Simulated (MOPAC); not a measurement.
Input file for MOPAC: PM3 on CH, 2S+1 = 2, a point of a bond scan (R = 1.348 Å).

```
PM3 1SCF PRECISE CHARGE=0 UHF MS=0.5 THREADS=1
CH

C     -0.00000000 1    -0.00000000 1    -0.16050996 1
H      0.00000000 1     0.00000000 1     1.18777370 1
```

Program output:

```
*******************************************************************************
 **                                                                           **
 **                              MOPAC v23.2.5                                **
 **                                                                           **
 *******************************************************************************
 ** MOPAC's Digital Object Identifier: https://doi.org/10.5281/zenodo.6511958 **
 **                                                                           **
 ** Please cite the open-source release paper for use of this MOPAC version:  **
 ** J. E. Moussa and J. J. P. Stewart (2026)                                  **
 ** MOPAC: An open-source semiempirical molecular orbital program             **
 ** J. Open Source Softw., 11(119), 8025, https://doi.org/10.21105/joss.08025 **
 *******************************************************************************

                              PM3 CALCULATION RESULTS

 *******************************************************************************
 *  PM3        - The PM3 Hamiltonian to be used
 *  UHF        - UNRESTRICTED HARTREE-FOCK CALCULATION
 *
 *
 *
 *                 CHARGE ON SYSTEM = 0
 *
 *
 *
 *  MS=        - IN MECI, MAGNETIC COMPONENT OF SPIN =  0.5
 *  PRECISE    - TIGHTER CRITERIA TO BE USED
 *  1SCF       - DO 1 SCF AND THEN STOP
 *  THREADS=1  - MULTI-THREADING NOT USED
 *  T=         - A TIME OF 172800.0 SECONDS REQUESTED
 *  DUMP=N     - RESTART FILE WRITTEN EVERY 7200.0 SECONDS REQUESTED
 *******************************************************************************
PM3 1SCF PRECISE CHARGE=0 UHF MS=0.5 THREADS=1
 CH

   ATOM   CHEMICAL          X               Y               Z
  NUMBER   SYMBOL      (ANGSTROMS)     (ANGSTROMS)     (ANGSTROMS)

     1       C         -0.00000000  *  -0.00000000  *  -0.16050996  *
     2       H          0.00000000  *   0.00000000  *   1.18777370  *



          CARTESIAN COORDINATES

    NO.       ATOM           X           Y           Z

     1         C         -0.0000     -0.0000     -0.1605
     2         H          0.0000      0.0000      1.1878

  H: (PM3): J. J. P. STEWART, J. COMP. CHEM. 10, 209 (1989).
  C: (PM3): J. J. P. STEWART, J. COMP. CHEM. 10, 209 (1989).

           Empirical Formula: C H  =     2 atoms



      MOLECULAR POINT GROUP   :   C*v


          UHF CALCULATION, NO. OF ALPHA ELECTRONS =    3
                           NO. OF BETA  ELECTRONS =    2

 -------------------------------------------------------------------------------
 PM3 1SCF PRECISE CHARGE=0 UHF MS=0.5 THREADS=1
 CH



     1SCF WAS SPECIFIED, SO BFGS WAS NOT USED
     SCF FIELD WAS ACHIEVED


                              PM3 CALCULATION
                                                       MOPAC v23.2.5 Linux




          FINAL HEAT OF FORMATION =        161.42693 KCAL/MOL =     675.41029 KJ/MOL


          COSMO AREA              =         52.82 SQUARE ANGSTROMS
          COSMO VOLUME            =         35.56 CUBIC ANGSTROMS

          IONIZATION POTENTIAL    =          9.642580 EV
          ALPHA SOMO LUMO (EV)    =         -9.643 -1.477
          BETA  SOMO LUMO (EV)    =        -10.126 -0.465
          NO. OF ALPHA ELECTRONS  =          3
          NO. OF BETA  ELECTRONS  =          2
          MOLECULAR WEIGHT        =         13.0189         POINT GROUP:  C*v

          MOLECULAR DIMENSIONS (Angstroms)

            Atom       Atom       Distance
            H     2    C     1     1.34828
            H     2    C     1     0.00000
            C     1    H     2     0.00000


          SCF CALCULATIONS        =          1





   ATOM   CHEMICAL          X               Y               Z
  NUMBER   SYMBOL      (ANGSTROMS)     (ANGSTROMS)     (ANGSTROMS)

     1       C         -0.00000000  *  -0.00000000  *  -0.16050996  *
     2       H          0.00000000  *   0.00000000  *   1.18777370  *

                             CARTESIAN COORDINATES

   1    C       -0.000000000    -0.000000000    -0.160509960
   2    H        0.000000000     0.000000000     1.187773700


           Empirical Formula: C H  =     2 atoms



      MOLECULAR POINT GROUP   :   C*v


          ALPHA EIGENVALUES
 -21.73955 -10.86759  -9.64258  -1.47688   2.62110


           BETA EIGENVALUES
 -19.88690 -10.12631  -0.46541   1.28832   2.92667


              NET ATOMIC CHARGES AND DIPOLE CONTRIBUTIONS

  ATOM NO.   TYPE          CHARGE      No. of ELECS.   s-Pop       p-Pop
    1          C           0.120522        3.8795     1.89488     1.98460
    2          H          -0.120522        1.1205     1.12052
 DIPOLE           X         Y         Z       TOTAL
 POINT-CHG.     0.000     0.000    -0.781     0.781
 HYBRID        -0.000     0.000     1.379     1.379
 SUM           -0.000     0.000     0.598     0.598


          ATOMIC ORBITAL ELECTRON POPULATIONS

     Atom    s        px        py        pz
    1  C   1.89488   1.00000   0.00000   0.98460
    2  H   1.12052


                    (SZ)    =    0.500000
                    (S**2)  =    0.776405


          ATOMIC ORBITAL SPIN POPULATIONS

    Atom   Total    s     px     py     pz
         Atomic
    1  C  1.1567 -0.002  1.000  0.000  0.159
    2  H -0.1567 -0.157

 **********************
 *                    *
 * JOB ENDED NORMALLY *
 *                    *
 **********************




 == MOPAC DONE ==
```

The run finished.

Cost: roughly 0.03 core-seconds.
